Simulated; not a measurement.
# The fluorine atom (doublet): the correlation ladder, def2-TZVPD

How much of the correlation energy of the fluorine atom (doublet) does each wave-function method recover here?

Computed with an electronic-structure code, Gaussian basis. Level: def2-TZVPD, core rule «outside noble gas», up to 1 orbitals frozen.

To be run: UHF; CCSD(T) on ROHF; CCSD(T) on UHF; BCCD(T) on ROHF; CISD; CCSDT(Q) on ROHF; CCSDT(Q) on UHF; CASSCF and MRCISD+Q, 7 electrons in 4 orbitals; CASSCF and MRCISD+Q(relaxed), 7 electrons in 4 orbitals; CASSCF and NEVPT4(SD), 7 electrons in 4 orbitals; CASSCF and NEVPT2, 7 electrons in 4 orbitals.

**1. The atom**

A free atom, in its lowest state of this spin that the program finds.

1 atom, charge 0, spin multiplicity 2.

In the tables R marks a restricted open-shell determinant and U an unrestricted one; 'valence' is the active space of 7 electrons in 4 orbitals; energies count from the table's Hartree-Fock row.

**2. UHF**

Input file in.yaml:

```yaml
crystal:
  periodic: [false, false, false]
  atoms:
    - {symbol: F, position_ang: [0.000000, 0.000000, 0.000000]}
basis:
  gaussian: {orbitals: def2-TZVPD}
magnetization: {spin_polarized: true, initial_magnetization: 1}
hamiltonian: {xc: hf}
output: {orbitals: {seedname: orbitals}}
```

Command:

```sh
$ dft run in.yaml --threads 1 --pin off --events-out ev --progress --plain --max-ram 2393MiB
```

Output:

```text
Functional definition: HF
  name "HF"
  cite "Fock, Z. Phys. 61, 126 (1930) doi:10.1007/BF01340294"
  parent pbe
  exchange = exact_x
  correlation = 0
230 factors; their error is unknown
mean field evaluation 1: about -2704.8808 eV, gradient 9.0e0 eV
mean field evaluation 2: about -2705.0774 eV, gradient 2.9e0 eV
mean field evaluation 4: about -2705.1001 eV, gradient 2.3e-1 eV
mean field evaluation 8: about -2705.1415 eV, gradient 1.0e-4 eV
mean field evaluation 16: about -2705.1448 eV, gradient 5.1e-1 eV
mean field evaluation 32: about -2705.1414 eV, gradient 1.9e-1 eV
mean field -2705.14148739 eV, -99.4121160507 hartree, gradient 1.3e-5 eV, S^2 0.753999; 3 other end points of the search recorded, 0 dependent functions left out
reference -2705.14148739 eV, -99.4121160507 hartree; 5, 4 occupied and 35, 36 virtual orbitals, 230 factors
Total energy: -2705.14148739 eV, -99.4121160507 hartree
```

Wall time 0.09 s (1 thread of AMD EPYC 9R45, shared host).

From the report: ⟨S²⟩ of the determinant 0.754 (pure doublet: 0.75).

**3. CCSD(T) on ROHF**

Input file in.yaml:

```yaml
crystal:
  periodic: [false, false, false]
  atoms:
    - {symbol: F, position_ang: [0.000000, 0.000000, 0.000000]}
basis:
  gaussian: {orbitals: def2-TZVPD}
magnetization: {spin_polarized: false, initial_magnetization: 1}
correlation: {method: ccsd_t, electrons: outside_noble_gas}
```

The command is unchanged.

Output:

```text
Functional definition: HF
  name "HF"
  cite "Fock, Z. Phys. 61, 126 (1930) doi:10.1007/BF01340294"
  parent pbe
  exchange = exact_x
  correlation = 0
257 factors; integrals over basis functions are off by at most 1.5e-4 eV
mean field evaluation 1: about -2704.8699 eV, gradient 7.7e0 eV
mean field evaluation 2: about -2704.8699 eV, gradient 7.7e0 eV
mean field evaluation 4: about -2705.0130 eV, gradient 4.0e-1 eV
mean field evaluation 8: about -2705.0136 eV, gradient 1.7e-4 eV
mean field evaluation 16: about -2705.0136 eV, gradient 1.9e-2 eV
mean field evaluation 32: about -2705.0134 eV, gradient 1.8e-1 eV
mean field evaluation 64: about -2705.0136 eV, gradient 9.4e-2 eV
mean field -2705.01358326 eV, -99.4074156607 hartree, gradient 8.8e-7 eV, S^2 0.750000; 4 other end points of the search recorded, 0 dependent functions left out
1 core orbitals not correlated: weight in the atoms' cores, before any rotation towards them, 1.000 or more for the frozen orbitals, at most 0.000 for the correlated occupied ones
reference -2705.01358326 eV, -99.4074156607 hartree; 4, 3 occupied and 35, 36 virtual orbitals, 257 factors
second order -5.46522838 eV of doubles, -0.09395405 eV of singles
cycle   1  -5.78652839 eV  change   -2.3e-1 eV  update   3.0e-2
cycle   2  -5.86011888 eV  change   -7.4e-2 eV  update   8.3e-3
cycle   3  -5.87714883 eV  change   -1.7e-2 eV  update   4.3e-3
cycle   4  -5.87542285 eV  change    1.7e-3 eV  update   1.4e-3
cycle   5  -5.87545185 eV  change   -2.9e-5 eV  update   5.5e-4
cycle   6  -5.87587353 eV  change   -4.2e-4 eV  update   1.9e-4
cycle   7  -5.87588147 eV  change   -7.9e-6 eV  update   5.7e-5
cycle   8  -5.87587333 eV  change    8.1e-6 eV  update   1.5e-5
cycle   9  -5.87587204 eV  change    1.3e-6 eV  update   4.5e-6
perturbative correction -0.10387177 eV, -0.0038172172 hartree
Total energy: -2710.99332707 eV, -99.6271671925 hartree
```

Run time: 0.48 s. Hardware: 1 thread of AMD EPYC 9R45, shared host.

From the report: correlation -5.9797 eV; T1 0.012; largest double amplitude 0.03.

**4. CCSD(T) on UHF**

Input file in.yaml:

```yaml
crystal:
  periodic: [false, false, false]
  atoms:
    - {symbol: F, position_ang: [0.000000, 0.000000, 0.000000]}
basis:
  gaussian: {orbitals: def2-TZVPD}
magnetization: {spin_polarized: true, initial_magnetization: 1}
correlation: {method: ccsd_t, electrons: outside_noble_gas}
```

The command is unchanged.

Output:

```text
Functional definition: HF
  name "HF"
  cite "Fock, Z. Phys. 61, 126 (1930) doi:10.1007/BF01340294"
  parent pbe
  exchange = exact_x
  correlation = 0
257 factors; integrals over basis functions are off by at most 1.5e-4 eV
mean field evaluation 1: about -2704.9209 eV, gradient 9.0e0 eV
mean field evaluation 2: about -2704.9213 eV, gradient 9.0e0 eV
mean field evaluation 4: about -2705.1376 eV, gradient 9.6e-1 eV
mean field evaluation 8: about -2705.1415 eV, gradient 1.0e-3 eV
mean field evaluation 16: about -2705.1415 eV, gradient 6.8e-2 eV
mean field evaluation 32: about -2705.1415 eV, gradient 1.3e-6 eV
mean field evaluation 64: about -2705.1415 eV, gradient 2.2e-3 eV
mean field -2705.14154842 eV, -99.4121182937 hartree, gradient 3.6e-6 eV, S^2 0.753999; 4 other end points of the search recorded, 0 dependent functions left out
1 core orbitals not correlated: weight in the atoms' cores, before any rotation towards them, 1.000 or more for the frozen orbitals, at most 0.000 for the correlated occupied ones
reference -2705.14154842 eV, -99.4121182937 hartree; 4, 3 occupied and 35, 36 virtual orbitals, 257 factors
second order -5.42342005 eV of doubles, -0.00000000 eV of singles
cycle   1  -5.65649793 eV  change   -2.3e-1 eV  update   3.0e-2
cycle   2  -5.73290801 eV  change   -7.6e-2 eV  update   8.5e-3
cycle   3  -5.75124174 eV  change   -1.8e-2 eV  update   4.3e-3
cycle   4  -5.74992152 eV  change    1.3e-3 eV  update   1.5e-3
cycle   5  -5.74998942 eV  change   -6.8e-5 eV  update   5.7e-4
cycle   6  -5.75040115 eV  change   -4.1e-4 eV  update   1.7e-4
cycle   7  -5.75040083 eV  change    3.3e-7 eV  update   5.3e-5
cycle   8  -5.75039074 eV  change    1.0e-5 eV  update   1.5e-5
cycle   9  -5.75038890 eV  change    1.8e-6 eV  update   5.0e-6
perturbative correction -0.10265646 eV, -0.0037725553 hartree
Total energy: -2710.99459378 eV, -99.6272137432 hartree
```

Wall time 0.45 s (1 thread of AMD EPYC 9R45, shared host).

From the report: ⟨S²⟩ of the determinant 0.754 (pure doublet: 0.75); correlation -5.8530 eV; T1 0.008; largest double amplitude 0.03.

**5. BCCD(T) on ROHF**

Input file in.yaml:

```yaml
crystal:
  periodic: [false, false, false]
  atoms:
    - {symbol: F, position_ang: [0.000000, 0.000000, 0.000000]}
basis:
  gaussian: {orbitals: def2-TZVPD}
magnetization: {spin_polarized: false, initial_magnetization: 1}
correlation: {method: bccd_t, electrons: outside_noble_gas}
```

The command is unchanged.

Output:

```text
Functional definition: HF
  name "HF"
  cite "Fock, Z. Phys. 61, 126 (1930) doi:10.1007/BF01340294"
  parent pbe
  exchange = exact_x
  correlation = 0
257 factors; integrals over basis functions are off by at most 1.5e-4 eV
mean field evaluation 1: about -2704.8699 eV, gradient 7.7e0 eV
mean field evaluation 2: about -2704.8699 eV, gradient 7.7e0 eV
mean field evaluation 4: about -2705.0130 eV, gradient 4.0e-1 eV
mean field evaluation 8: about -2705.0136 eV, gradient 1.7e-4 eV
mean field evaluation 16: about -2705.0136 eV, gradient 1.9e-2 eV
mean field evaluation 32: about -2705.0134 eV, gradient 1.8e-1 eV
mean field evaluation 64: about -2705.0136 eV, gradient 9.4e-2 eV
mean field -2705.01358326 eV, -99.4074156607 hartree, gradient 8.8e-7 eV, S^2 0.750000; 4 other end points of the search recorded, 0 dependent functions left out
1 core orbitals not correlated: weight in the atoms' cores, before any rotation towards them, 1.000 or more for the frozen orbitals, at most 0.000 for the correlated occupied ones
reference -2705.01358326 eV, -99.4074156607 hartree; 4, 3 occupied and 35, 36 virtual orbitals, 257 factors
second order -5.46522838 eV of doubles, -0.09395405 eV of singles
cycle   1  -5.79154896 eV  change   -2.3e-1 eV  update   3.0e-2
cycle   2  -5.85622680 eV  change   -6.5e-2 eV  update   8.3e-3
cycle   3  -5.87310686 eV  change   -1.7e-2 eV  update   4.5e-3
cycle   4  -5.87101649 eV  change    2.1e-3 eV  update   1.5e-3
cycle   5  -5.87121612 eV  change   -2.0e-4 eV  update   5.4e-4
cycle   6  -5.87154659 eV  change   -3.3e-4 eV  update   1.8e-4
cycle   7  -5.87156925 eV  change   -2.3e-5 eV  update   5.2e-5
cycle   8  -5.87157263 eV  change   -3.4e-6 eV  update   1.6e-5
cycle   9  -5.87157103 eV  change    1.6e-6 eV  update   4.1e-6
perturbative correction -0.10825207 eV, -0.0039781903 hartree
Total energy: -2710.99340637 eV, -99.6271701066 hartree
```

Wall time 0.63 s (1 thread of AMD EPYC 9R45, shared host).

From the report: correlation -5.9798 eV; largest double amplitude 0.03.

**6. CISD**

in.yaml, as its differences from that of step 5:

```diff
@@ -7,2 +7,2 @@
 magnetization: {spin_polarized: false, initial_magnetization: 1}
-correlation: {method: bccd_t, electrons: outside_noble_gas}
+correlation: {active_space: {ras: {orbitals: [3, 1, 35], electrons: 7, max_holes: 2, max_particles: 2}, fixed_orbitals: true}}
```

Launched as before.

Output:

```text
Functional definition: HF
  name "HF"
  cite "Fock, Z. Phys. 61, 126 (1930) doi:10.1007/BF01340294"
  parent pbe
  exchange = exact_x
  correlation = 0
257 factors; integrals over basis functions are off by at most 1.5e-4 eV
mean field evaluation 1: about -2704.8699 eV, gradient 7.7e0 eV
mean field evaluation 2: about -2704.8699 eV, gradient 7.7e0 eV
mean field evaluation 4: about -2705.0130 eV, gradient 4.0e-1 eV
mean field evaluation 8: about -2705.0136 eV, gradient 1.7e-4 eV
mean field evaluation 16: about -2705.0136 eV, gradient 7.6e-7 eV
mean field -2705.01358326 eV, -99.4074156607 hartree, gradient 8.8e-7 eV, S^2 0.750000; 3 other end points of the search recorded, 0 dependent functions left out
reference -2705.01358326 eV, -99.4074156607 hartree; 5, 4 occupied and 35, 36 virtual orbitals, 257 factors
state -2710.76121885 eV, -99.6186373726 hartree
Total energy: -2710.76121885 eV, -99.6186373726 hartree
```

Wall time 0.78 s (1 thread of AMD EPYC 9R45, shared host).

From the report: 3,976 determinants.

**7. CCSDT(Q) on ROHF**

Input file in.yaml:

```yaml
crystal:
  periodic: [false, false, false]
  atoms:
    - {symbol: F, position_ang: [0.000000, 0.000000, 0.000000]}
basis:
  gaussian: {orbitals: def2-TZVPD}
magnetization: {spin_polarized: false, initial_magnetization: 1}
correlation: {method: ccsdt_q, electrons: outside_noble_gas}
```

Same command.

Output:

```text
Functional definition: HF
  name "HF"
  cite "Fock, Z. Phys. 61, 126 (1930) doi:10.1007/BF01340294"
  parent pbe
  exchange = exact_x
  correlation = 0
368 factors; integrals over basis functions are off by at most 3.8e-8 eV
mean field evaluation 1: about -2704.8699 eV, gradient 7.7e0 eV
mean field evaluation 2: about -2704.8699 eV, gradient 7.7e0 eV
mean field evaluation 4: about -2705.0128 eV, gradient 4.1e-1 eV
mean field evaluation 8: about -2705.0136 eV, gradient 6.2e-4 eV
mean field evaluation 16: about -2705.0136 eV, gradient 1.7e-2 eV
mean field evaluation 32: about -2705.0134 eV, gradient 1.8e-1 eV
mean field evaluation 64: about -2705.0136 eV, gradient 9.4e-2 eV
mean field -2705.01358319 eV, -99.4074156580 hartree, gradient 6.3e-6 eV, S^2 0.750000; 4 other end points of the search recorded, 0 dependent functions left out
1 core orbitals not correlated: weight in the atoms' cores, before any rotation towards them, 1.000 or more for the frozen orbitals, at most 0.000 for the correlated occupied ones
reference -2705.01358319 eV, -99.4074156580 hartree; 4, 3 occupied and 35, 36 virtual orbitals, 368 factors
second order -5.46524627 eV of doubles, -0.09395407 eV of singles
cycle   1  -5.78654247 eV  change   -2.3e-1 eV  update   3.6e-2
cycle   2  -5.92323724 eV  change   -1.4e-1 eV  update   1.4e-2
cycle   3  -5.99712389 eV  change   -7.4e-2 eV  update   6.8e-3
cycle   4  -5.98688631 eV  change    1.0e-2 eV  update   2.3e-3
cycle   5  -5.98246004 eV  change    4.4e-3 eV  update   1.4e-3
cycle   6  -5.98515544 eV  change   -2.7e-3 eV  update   6.2e-4
cycle   7  -5.98572929 eV  change   -5.7e-4 eV  update   2.8e-4
cycle   8  -5.98558671 eV  change    1.4e-4 eV  update   9.6e-5
cycle   9  -5.98556711 eV  change    2.0e-5 eV  update   4.1e-5
cycle  10  -5.98555159 eV  change    1.6e-5 eV  update   1.5e-5
cycle  11  -5.98555075 eV  change    8.4e-7 eV  update   5.9e-6
cycle  12  -5.98556245 eV  change   -1.2e-5 eV  update   1.9e-6
cycle  13  -5.98556307 eV  change   -6.2e-7 eV  update   6.8e-7
cycle  14  -5.98556416 eV  change   -1.1e-6 eV  update   3.2e-7
cycle  15  -5.98556412 eV  change    3.8e-8 eV  update   1.1e-7
perturbative correction -0.00260769 eV, -0.0000958308 hartree
Total energy: -2711.00175500 eV, -99.6274769132 hartree
```

Wall time 10 s (1 thread of AMD EPYC 9R45, shared host); peak memory 0.26 GiB.

From the report: correlation -5.9882 eV; T1 0.012; largest double amplitude 0.03.

**8. CCSDT(Q) on UHF**

Input file in.yaml:

```yaml
crystal:
  periodic: [false, false, false]
  atoms:
    - {symbol: F, position_ang: [0.000000, 0.000000, 0.000000]}
basis:
  gaussian: {orbitals: def2-TZVPD}
magnetization: {spin_polarized: true, initial_magnetization: 1}
correlation: {method: ccsdt_q, electrons: outside_noble_gas}
```

The command is unchanged.

Output:

```text
Functional definition: HF
  name "HF"
  cite "Fock, Z. Phys. 61, 126 (1930) doi:10.1007/BF01340294"
  parent pbe
  exchange = exact_x
  correlation = 0
368 factors; integrals over basis functions are off by at most 3.8e-8 eV
mean field evaluation 1: about -2704.9206 eV, gradient 9.0e0 eV
mean field evaluation 2: about -2704.9213 eV, gradient 9.0e0 eV
mean field evaluation 4: about -2705.1375 eV, gradient 9.6e-1 eV
mean field evaluation 8: about -2705.1415 eV, gradient 1.8e-3 eV
mean field evaluation 16: about -2705.1402 eV, gradient 2.2e-1 eV
mean field evaluation 32: about -2705.1415 eV, gradient 7.5e-7 eV
mean field evaluation 64: about -2705.1415 eV, gradient 1.0e-2 eV
mean field -2705.14154840 eV, -99.4121182931 hartree, gradient 2.1e-6 eV, S^2 0.753999; 4 other end points of the search recorded, 0 dependent functions left out
1 core orbitals not correlated: weight in the atoms' cores, before any rotation towards them, 1.000 or more for the frozen orbitals, at most 0.000 for the correlated occupied ones
reference -2705.14154840 eV, -99.4121182931 hartree; 4, 3 occupied and 35, 36 virtual orbitals, 368 factors
second order -5.42343786 eV of doubles, -0.00000000 eV of singles
cycle   1  -5.65651186 eV  change   -2.3e-1 eV  update   3.6e-2
cycle   2  -5.79435749 eV  change   -1.4e-1 eV  update   1.4e-2
cycle   3  -5.86931927 eV  change   -7.5e-2 eV  update   6.8e-3
cycle   4  -5.86005768 eV  change    9.3e-3 eV  update   2.4e-3
cycle   5  -5.85582519 eV  change    4.2e-3 eV  update   1.5e-3
cycle   6  -5.85867318 eV  change   -2.8e-3 eV  update   6.3e-4
cycle   7  -5.85925885 eV  change   -5.9e-4 eV  update   2.8e-4
cycle   8  -5.85909900 eV  change    1.6e-4 eV  update   1.0e-4
cycle   9  -5.85906102 eV  change    3.8e-5 eV  update   4.4e-5
cycle  10  -5.85904849 eV  change    1.3e-5 eV  update   1.6e-5
cycle  11  -5.85904975 eV  change   -1.3e-6 eV  update   5.9e-6
cycle  12  -5.85906165 eV  change   -1.2e-5 eV  update   1.8e-6
cycle  13  -5.85906234 eV  change   -6.9e-7 eV  update   6.8e-7
cycle  14  -5.85906339 eV  change   -1.0e-6 eV  update   3.4e-7
cycle  15  -5.85906331 eV  change    8.0e-8 eV  update   1.2e-7
perturbative correction -0.00289383 eV, -0.0001063465 hartree
Total energy: -2711.00350555 eV, -99.6275412447 hartree
```

Run time: 8.5 s. Hardware: 1 thread of AMD EPYC 9R45, shared host.

From the report: ⟨S²⟩ of the determinant 0.754 (pure doublet: 0.75); correlation -5.8620 eV; T1 0.007; largest double amplitude 0.03.

**9. CASSCF and MRCISD+Q, 7 electrons in 4 orbitals**

Input file in.yaml:

```yaml
crystal:
  periodic: [false, false, false]
  atoms:
    - {symbol: F, position_ang: [0.000000, 0.000000, 0.000000]}
basis:
  gaussian: {orbitals: def2-TZVPD}
magnetization: {spin_polarized: false, initial_magnetization: 1}
correlation: {method: fic_mrcisd_q, electrons: outside_noble_gas, active_space: {window: {electrons: 7, orbitals: 4}, shells: [{species: F, l: s, shell: 2}, {species: F, l: p, shell: 2}]}}
```

Launched as before.

Output:

```text
Functional definition: HF
  name "HF"
  cite "Fock, Z. Phys. 61, 126 (1930) doi:10.1007/BF01340294"
  parent pbe
  exchange = exact_x
  correlation = 0
368 factors; integrals over basis functions are off by at most 3.8e-8 eV
mean field evaluation 1: about -2704.8699 eV, gradient 7.7e0 eV
mean field evaluation 2: about -2704.8699 eV, gradient 7.7e0 eV
mean field evaluation 4: about -2705.0128 eV, gradient 4.1e-1 eV
mean field evaluation 8: about -2705.0136 eV, gradient 6.2e-4 eV
mean field evaluation 16: about -2705.0136 eV, gradient 1.9e-6 eV
mean field -2705.01358319 eV, -99.4074156580 hartree, gradient 6.3e-6 eV, S^2 0.750000; 3 other end points of the search recorded, 0 dependent functions left out
reference -2705.01358319 eV, -99.4074156580 hartree; 5, 4 occupied and 35, 36 virtual orbitals, 368 factors
state -2705.01358319 eV, -99.4074156580 hartree
contracted CI cycle   1: correlation 0.00000000 eV, 0.0000000000 hartree, residual 3.56e1 eV
contracted CI cycle   2: correlation -5.65481061 eV, -0.2078104571 hartree, residual 3.59e0 eV
contracted CI cycle   3: correlation -5.73427588 eV, -0.2107307517 hartree, residual 7.85e-1 eV
contracted CI cycle   4: correlation -5.73853348 eV, -0.2108872157 hartree, residual 1.69e-1 eV
contracted CI cycle   5: correlation -5.73871753 eV, -0.2108939793 hartree, residual 3.37e-2 eV
contracted CI cycle   6: correlation -5.73872596 eV, -0.2108942894 hartree, residual 7.95e-3 eV
contracted CI cycle   7: correlation -5.73872644 eV, -0.2108943067 hartree, residual 1.59e-3 eV
contracted CI cycle   8: correlation -5.73872646 eV, -0.2108943074 hartree, residual 3.35e-4 eV
state -2705.01358319 eV, -99.4074156580 hartree; corrected -2710.96255410 eV, -99.6260363068 hartree
Total energy: -2710.96255410 eV, -99.6260363068 hartree
Checks for a lower state left out: starts, orbital_swaps
```

It took 0.3 s on 1 thread of AMD EPYC 9R45, shared host.

From the report: 1 determinant; active occupations 2.00, 2.00, 2.00, 1.00.

**10. CASSCF and MRCISD+Q(relaxed), 7 electrons in 4 orbitals**

Input file in.yaml:

```yaml
crystal:
  periodic: [false, false, false]
  atoms:
    - {symbol: F, position_ang: [0.000000, 0.000000, 0.000000]}
basis:
  gaussian: {orbitals: def2-TZVPD}
magnetization: {spin_polarized: false, initial_magnetization: 1}
correlation: {method: fic_mrcisd_q_relaxed, electrons: outside_noble_gas, active_space: {window: {electrons: 7, orbitals: 4}, shells: [{species: F, l: s, shell: 2}, {species: F, l: p, shell: 2}]}}
```

Launched as before.

Output:

```text
Functional definition: HF
  name "HF"
  cite "Fock, Z. Phys. 61, 126 (1930) doi:10.1007/BF01340294"
  parent pbe
  exchange = exact_x
  correlation = 0
368 factors; integrals over basis functions are off by at most 3.8e-8 eV
mean field evaluation 1: about -2704.8699 eV, gradient 7.7e0 eV
mean field evaluation 2: about -2704.8699 eV, gradient 7.7e0 eV
mean field evaluation 4: about -2705.0128 eV, gradient 4.1e-1 eV
mean field evaluation 8: about -2705.0136 eV, gradient 6.2e-4 eV
mean field evaluation 16: about -2705.0136 eV, gradient 1.9e-6 eV
mean field -2705.01358319 eV, -99.4074156580 hartree, gradient 6.3e-6 eV, S^2 0.750000; 3 other end points of the search recorded, 0 dependent functions left out
reference -2705.01358319 eV, -99.4074156580 hartree; 5, 4 occupied and 35, 36 virtual orbitals, 368 factors
state -2705.01358319 eV, -99.4074156580 hartree
contracted CI cycle   1: correlation 0.00000000 eV, 0.0000000000 hartree, residual 3.56e1 eV
contracted CI cycle   2: correlation -5.65481061 eV, -0.2078104571 hartree, residual 3.59e0 eV
contracted CI cycle   3: correlation -5.73427588 eV, -0.2107307517 hartree, residual 7.85e-1 eV
contracted CI cycle   4: correlation -5.73853348 eV, -0.2108872157 hartree, residual 1.69e-1 eV
contracted CI cycle   5: correlation -5.73871753 eV, -0.2108939793 hartree, residual 3.37e-2 eV
contracted CI cycle   6: correlation -5.73872596 eV, -0.2108942894 hartree, residual 7.95e-3 eV
contracted CI cycle   7: correlation -5.73872644 eV, -0.2108943067 hartree, residual 1.59e-3 eV
contracted CI cycle   8: correlation -5.73872646 eV, -0.2108943074 hartree, residual 3.35e-4 eV
state -2705.01358319 eV, -99.4074156580 hartree; corrected -2710.96255410 eV, -99.6260363068 hartree
Total energy: -2710.96255410 eV, -99.6260363068 hartree
Checks for a lower state left out: starts, orbital_swaps
```

It took 0.33 s on 1 thread of AMD EPYC 9R45, shared host.

From the report: 1 determinant; active occupations 2.00, 2.00, 2.00, 1.00.

(Part 1 of 2 ends here.)
